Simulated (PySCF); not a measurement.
# dichloromethane: ΔSCF against reference XPS values

Measured values to reproduce (core binding energies): C 1s of C2 293.81 eV [1]; C 1s of C2 293.86 eV [2]. Sources and the comparison follow the method.

Compound: dichloromethane, CH₂Cl₂.
Z-matrix (Å and degrees, GFN2-xTB geometry), rows numbered from 1:
```
Cl
C   1  1.7715
Cl  2  1.7715  1  111.22
H   2  1.0887  1  108.40  3   119.09
H   2  1.0888  1  108.38  3  -119.04
```

The calculation used delta-SCF UKS SCAN, pcX-2 on the ionised atom, pcseg-1 elsewhere, spin-free X2C (PySCF). Each binding energy is the total energy of the core-ionised species, with the hole localised on one atom, minus that of the ground state; both are solved self-consistently, so orbital relaxation is included.

| atom | environment | level | this calculation (eV) | reference (eV) | difference (eV) | source |
| --- | --- | --- | --- | --- | --- | --- |
| C2 | CCl2 carbon | C 1s | 294.20 | 293.81 | +0.39 | [1] |
| C2 | CCl2 carbon | C 1s | 294.20 | 293.86 | +0.34 | [2] |

[1] measured, gas; Thomas, Saethre, Boerve, Bozek, Huttula, Kukk, J. Phys. Chem. A 2004, 108, 4983 (carbon 1s photoelectron spectroscopy of halomethanes) Note: vertical.
[2] measured, gas; Wang, Chong, Molecules 2025, 30, 2887 (The role of exchange energy in modeling core-electron binding energies of strongly polar bonds) Note: vertical.

How well does this level of theory reproduce the measurements here?

Over the 2 different measured values (1 distinct line) the mean signed difference is +0.36 eV, the mean unsigned one 0.36 eV and the largest 0.39 eV. The calculation is vertical and has no vibrational structure, and measured positions depend on the energy calibration.

What does the calculation give for the levels without a reference value here?

Cl1/Cl3 Cl 1s 2829.24 eV; Cl1/Cl3 Cl 2p3/2 206.67 eV.

The first atom of each set that the bonding makes equivalent was ionised and stands for the set. The 2p values add to the ΔSCF energy of one spin-free hole a correction within the shell (spin–orbit coupling, ligand field). 2p1/2 minus 2p3/2 (ligand field included): Cl 1.65 eV. Geometry: GFN2-xTB; no solvent, vibrations or thermal averaging.

On one thread of an Arm Neoverse N1, shared host, this took 8.1 s.
